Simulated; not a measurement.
**C3H2ClF: one molecule under many settings**

Aim: run C3H2ClF under a spread of inputs, and see what each costs and gives.

Program: an electronic-structure code, Gaussian basis. Level of theory: the settings change from run to run. These are calculated values, not measurements.

## Step 1: The relaxed structure

The geometry comes from an earlier relaxation with PBE0-D4 in a triple-zeta def2 set; it is a stationary point, not always the lowest conformer.

SMILES `C=C=C(F)Cl`, 7 atoms, charge 0, spin multiplicity 1.

Atoms are counted from 1 here; the program's logs count them from 0.

Bond lengths: C1–C2 1.298 Å, C1–H6 1.087 Å, C1–H7 1.087 Å, C2–C3 1.297 Å, C3–F4 1.330 Å, C3–Cl5 1.710 Å. Angles: C2–C1–H6 121.4°, C2–C1–H7 121.4°, H6–C1–H7 117.2°, C1–C2–C3 179.2°, C2–C3–F4 123.2°, C2–C3–Cl5 124.3°, F4–C3–Cl5 112.6°.

## Step 2: revPBE0/STO-3G

Set apart from the defaults: charge +1, multiplicity 2, atoms shaken by 0.15 Å, density fitting with cc-pVTZ-jkfit, D3(BJ) dispersion.

Input file in.yaml:

```yaml
crystal:
  periodic: [false, false, false]
  atoms:
    - {symbol: C, position_ang: [-0.588977, -0.863111, 0.568512]}
    - {symbol: C, position_ang: [0.071082, -0.293408, -0.070310]}
    - {symbol: C, position_ang: [0.146265, 0.671586, -0.879192]}
    - {symbol: F, position_ang: [0.584642, 0.680350, -1.976669]}
    - {symbol: Cl, position_ang: [0.409393, 2.573511, -0.457289]}
    - {symbol: H, position_ang: [0.391131, -1.567467, 1.224108]}
    - {symbol: H, position_ang: [-1.524476, -1.264930, 0.745696]}
basis:
  gaussian: {orbitals: STO-3G, fitting: {mean_field: cc-pVTZ-jkfit}}
total_charge: 1
magnetization: {spin_polarized: true, initial_magnetization: 1}
hamiltonian: {xc: {name: revPBE0}, dispersion: d3bj}
output: {forces: true}
```

Launch:

```console
> dft run in.yaml --threads 2 --pin off --events-out ev --progress --plain --max-ram 4352MiB
```

What it wrote, shortened:

```text
Functional definition: revPBE0
  name "revPBE0"
  cite "Zhang & Yang, Phys. Rev. Lett. 80, 890 (1998) doi:10.1103/PhysRevLett.80.890"
  cite "Adamo & Barone, J. Chem. Phys. 110, 6158 (1999) doi:10.1063/1.478522"
  cite "Perdew, Burke & Ernzerhof, Phys. Rev. Lett. 77, 3865 (1996) doi:10.1103/PhysRevLett.77.3865"
[...]
497 factors; integrals over basis functions are off by at most 8.5e-4 eV
[...]
mean field -18148.64192243 eV, -666.9502890581 hartree, gradient 4.3e-5 eV, S^2 0.758076; 0 other end points of the search recorded, 0 dependent functions left out
[...]
reference -18148.64194060 eV, -666.9502897258 hartree; 23, 22 occupied and 8, 9 virtual orbitals, 497 factors
Total energy: -18148.95290836 eV, -666.9617175801 hartree
Atom 0 at    -0.588977    -0.863111     0.568512 Å, force   -11.787098   -19.431053    19.988704 eV/Å
Atom 1 at     0.071082    -0.293408    -0.070310 Å, force    14.441407    11.106982   -11.832202 eV/Å
Atom 2 at     0.146265     0.671586    -0.879192 Å, force     0.359506    11.881717     3.782860 eV/Å
Atom 3 at     0.584642     0.680350    -1.976669 Å, force     4.009896    -1.441741   -13.077274 eV/Å
Atom 4 at     0.409393     2.573511    -0.457289 Å, force    -1.128732    -2.233628     0.933965 eV/Å
Atom 5 at     0.391131    -1.567467     1.224108 Å, force    -2.682123     1.166350    -0.776220 eV/Å
Atom 6 at    -1.524476    -1.264930     0.745696 Å, force    -3.212856    -1.048627     0.980167 eV/Å
Dipole moment:    -0.189939    -1.241528     0.385191 e Å
```

It took 1.1 s on 2 threads of Arm Neoverse V1, shared host.

Largest force 30.266 eV/Å, ⟨S²⟩ 0.758.

## Step 3: BHLYP/cc-pVTZ

Options: atoms shaken by 0.03 Å, the search for lower states set to off.

Input file in.yaml:

```yaml
crystal:
  periodic: [false, false, false]
  atoms:
    - {symbol: C, position_ang: [-0.332650, -1.067682, 0.798358]}
    - {symbol: C, position_ang: [-0.026354, -0.109292, 0.017093]}
    - {symbol: C, position_ang: [0.348775, 0.851425, -0.808343]}
    - {symbol: F, position_ang: [0.738309, 0.682590, -2.018969]}
    - {symbol: Cl, position_ang: [0.377193, 2.489212, -0.336632]}
    - {symbol: H, position_ang: [0.296958, -1.540516, 1.430800]}
    - {symbol: H, position_ang: [-1.479973, -1.389038, 0.892552]}
basis:
  gaussian: {orbitals: cc-pVTZ}
hamiltonian: {xc: {name: BHLYP}}
scf: {lower_state_search: off}
output: {forces: true}
```

Launched as before.

What it wrote, shortened:

```text
Functional definition: BHLYP
  name "BHLYP"
  cite "Becke, J. Chem. Phys. 98, 1372 (1993) doi:10.1063/1.464304"
  cite "Becke, Phys. Rev. A 38, 3098 (1988) doi:10.1103/PhysRevA.38.3098"
  cite "Lee, Yang & Parr, Phys. Rev. B 37, 785 (1988) doi:10.1103/PhysRevB.37.785"
[...]
1211 factors; their error is unknown
[...]
mean field -18380.04940151 eV, -675.4543570606 hartree, gradient 9.1e-6 eV, S^2 0.000000; 0 other end points of the search recorded, 0 dependent functions left out
[...]
reference -18380.04955621 eV, -675.4543627456 hartree; 23, 23 occupied and 159, 159 virtual orbitals, 1211 factors
Total energy: -18380.04955621 eV, -675.4543627456 hartree
Atom 0 at    -0.332650    -1.067682     0.798358 Å, force    -5.299119    -0.001367    -0.669318 eV/Å
Atom 1 at    -0.026354    -0.109292     0.017093 Å, force     1.182001     1.926571    -2.167154 eV/Å
Atom 2 at     0.348775     0.851425    -0.808343 Å, force    -1.055545    -1.338135     2.928162 eV/Å
Atom 3 at     0.738309     0.682590    -2.018969 Å, force     0.419225    -0.441874    -1.558195 eV/Å
Atom 4 at     0.377193     2.489212    -0.336632 Å, force    -0.021157     0.490909     0.120112 eV/Å
Atom 5 at     0.296958    -1.540516     1.430800 Å, force     1.945086    -1.320638     1.636983 eV/Å
Atom 6 at    -1.479973    -1.389038     0.892552 Å, force     2.829509     0.684535    -0.290589 eV/Å
Dipole moment:    -0.094442    -0.253519     0.248543 e Å
Checks for a lower state left out: stability, starts, cluster_reference, orbital_swaps, neighbouring_geometries, increment
```

Run time: 3.7 s. Hardware: 2 threads of Arm Neoverse V1, shared host.

Largest force 5.341 eV/Å, dipole 1.76 D.

## Step 4: BLYP/aug-pcseg-2

This run has D3(BJ) with three-body dispersion, the search for lower states set to full.

Input file in.yaml:

```yaml
crystal:
  periodic: [false, false, false]
  atoms:
    - {symbol: C, position_ang: [-0.366045, -1.052287, 0.812779]}
    - {symbol: C, position_ang: [-0.004771, -0.103711, 0.003431]}
    - {symbol: C, position_ang: [0.353270, 0.856817, -0.791526]}
    - {symbol: F, position_ang: [0.731012, 0.656729, -2.051476]}
    - {symbol: Cl, position_ang: [0.394687, 2.508311, -0.348686]}
    - {symbol: H, position_ang: [0.355923, -1.563896, 1.443738]}
    - {symbol: H, position_ang: [-1.402774, -1.369964, 0.886040]}
basis:
  gaussian: {orbitals: aug-pcseg-2}
hamiltonian: {xc: {name: BLYP}, dispersion: d3bjatm}
scf: {lower_state_search: full}
```

Launched as before.

What it wrote:

```text
Functional definition: BLYP
  name "BLYP"
  cite "Becke, Phys. Rev. A 38, 3098 (1988) doi:10.1103/PhysRevA.38.3098"
  cite "Lee, Yang & Parr, Phys. Rev. B 37, 785 (1988) doi:10.1103/PhysRevB.37.785"
  parameter beta = 0.0042
  parameter a = 0.04918
  parameter b = 0.132
  parameter c = 0.2533
  parameter d = 0.349
  exchange = b88_x(beta = beta)
  correlation = lyp_c(a = a, b = b, c = c, d = d)
1244 factors; their error is unknown
mean field evaluation 1: about -18366.5381 eV, gradient 8.1e1 eV
mean field evaluation 2: about -18232.2697 eV, gradient 2.0e2 eV
mean field evaluation 4: about -18379.6820 eV, gradient 3.6e1 eV
mean field evaluation 8: about -18382.7674 eV, gradient 2.1e-1 eV
mean field evaluation 16: about -18382.7145 eV, gradient 4.0e-4 eV
mean field -18382.71445660 eV, -675.5522960288 hartree, gradient 3.2e-5 eV, S^2 0.000000; 0 other end points of the search recorded, 0 dependent functions left out
reference -18382.71486242 eV, -675.5523109424 hartree; 23, 23 occupied and 257, 257 virtual orbitals, 1244 factors
Total energy: -18383.00821847 eV, -675.5630915784 hartree
```

Wall time 6 s (2 threads of Arm Neoverse V1, shared host).

## Step 5: RPBE/x2c-TZVPPall

Options: atoms shaken by 0.03 Å, density fitting with def2-universal-jkfit, a grid of angular degree 11.

Input file in.yaml:

```yaml
crystal:
  periodic: [false, false, false]
  atoms:
    - {symbol: C, position_ang: [-0.390421, -1.024628, 0.817642]}
    - {symbol: C, position_ang: [-0.057031, -0.114901, -0.007825]}
    - {symbol: C, position_ang: [0.310579, 0.865172, -0.762106]}
    - {symbol: F, position_ang: [0.704522, 0.613038, -2.020298]}
    - {symbol: Cl, position_ang: [0.382071, 2.524307, -0.315922]}
    - {symbol: H, position_ang: [0.355638, -1.559849, 1.429267]}
    - {symbol: H, position_ang: [-1.411242, -1.326899, 0.885767]}
basis:
  gaussian: {orbitals: x2c-TZVPPall, fitting: {mean_field: def2-universal-jkfit}, final_grid: {core_spheres: 5, valence_spheres: 4, degree: 11}}
hamiltonian: {xc: {name: RPBE}}
output: {forces: true}
```

Launched as before.

What it wrote, shortened:

```text
Functional definition: RPBE
  name "RPBE"
  cite "Hammer, Hansen & Nørskov, Phys. Rev. B 59, 7413 (1999) doi:10.1103/PhysRevB.59.7413"
  cite "Perdew, Burke & Ernzerhof, Phys. Rev. Lett. 77, 3865 (1996) doi:10.1103/PhysRevLett.77.3865"
[...]
466 factors; integrals over basis functions are off by at most 1.7e0 eV
[...]
mean field -18424.78507152 eV, -677.0983626106 hartree, gradient 5.4e-5 eV, S^2 0.000000; 0 other end points of the search recorded, 0 dependent functions left out
[...]
reference -18424.78511123 eV, -677.0983640699 hartree; 23, 23 occupied and 171, 171 virtual orbitals, 466 factors
Total energy: -18424.78511123 eV, -677.0983640699 hartree
Relativity: scalar
Atom 0 at    -0.390421    -1.024628     0.817642 Å, force     0.270669    -1.759214     1.504138 eV/Å
Atom 1 at    -0.057031    -0.114901    -0.007825 Å, force     0.369270     1.265309    -0.349825 eV/Å
Atom 2 at     0.310579     0.865172    -0.762106 Å, force     0.253894     0.351019    -0.354145 eV/Å
Atom 3 at     0.704522     0.613038    -2.020298 Å, force     0.299010     0.241250    -1.050698 eV/Å
Atom 4 at     0.382071     2.524307    -0.315922 Å, force    -0.015316     0.231850     0.069495 eV/Å
Atom 5 at     0.355638    -1.559849     1.429267 Å, force    -0.237109     0.121106    -0.056455 eV/Å
Atom 6 at    -1.411242    -1.326899     0.885767 Å, force    -0.940418    -0.451321     0.237490 eV/Å
Dipole moment:    -0.102211    -0.194000     0.264424 e Å
```

Wall time 1.6 s (2 threads of Arm Neoverse V1, shared host).

Largest force 2.330 eV/Å, dipole 1.65 D.

## Step 6: RPBE/def2-mTZVPP

This run has D3(BJ) with three-body dispersion.

Input file in.yaml:

```yaml
crystal:
  periodic: [false, false, false]
  atoms:
    - {symbol: C, position_ang: [-0.366045, -1.052287, 0.812779]}
    - {symbol: C, position_ang: [-0.004771, -0.103711, 0.003431]}
    - {symbol: C, position_ang: [0.353270, 0.856817, -0.791526]}
    - {symbol: F, position_ang: [0.731012, 0.656729, -2.051476]}
    - {symbol: Cl, position_ang: [0.394687, 2.508311, -0.348686]}
    - {symbol: H, position_ang: [0.355923, -1.563896, 1.443738]}
    - {symbol: H, position_ang: [-1.402774, -1.369964, 0.886040]}
basis:
  gaussian: {orbitals: def2-mTZVPP}
hamiltonian: {xc: {name: RPBE}, dispersion: d3bjatm}
output: {forces: true}
```

The command is unchanged.

What it wrote, shortened:

```text
Functional definition: RPBE
  name "RPBE"
  cite "Hammer, Hansen & Nørskov, Phys. Rev. B 59, 7413 (1999) doi:10.1103/PhysRevB.59.7413"
  cite "Perdew, Burke & Ernzerhof, Phys. Rev. Lett. 77, 3865 (1996) doi:10.1103/PhysRevLett.77.3865"
[...]
1082 factors; their error is unknown
[...]
mean field -18382.02893556 eV, -675.5271035950 hartree, gradient 6.7e-5 eV, S^2 0.000000; 0 other end points of the search recorded, 0 dependent functions left out
[...]
reference -18382.02896742 eV, -675.5271047661 hartree; 23, 23 occupied and 95, 95 virtual orbitals, 1082 factors
Total energy: -18382.79703026 eV, -675.5553305547 hartree
Atom 0 at    -0.366045    -1.052287     0.812779 Å, force    -0.138976    -0.366279     0.310968 eV/Å
Atom 1 at    -0.004771    -0.103711     0.003431 Å, force    -0.000230     0.065570     0.023224 eV/Å
Atom 2 at     0.353270     0.856817    -0.791526 Å, force    -0.102159    -0.066842     0.299197 eV/Å
Atom 3 at     0.731012     0.656729    -2.051476 Å, force     0.341277    -0.178931    -1.138506 eV/Å
Atom 4 at     0.394687     2.508311    -0.348686 Å, force     0.005658     0.826041     0.269384 eV/Å
Atom 5 at     0.355923    -1.563896     1.443738 Å, force     0.172433    -0.164492     0.189511 eV/Å
Atom 6 at    -1.402774    -1.369964     0.886040 Å, force    -0.278004    -0.115067     0.046221 eV/Å
Dipole moment:    -0.108295    -0.226811     0.262572 e Å
```

It took 1.8 s on 2 threads of Arm Neoverse V1, shared host.

Largest force 1.202 eV/Å, dipole 1.75 D.

[end of part 1 of 2]
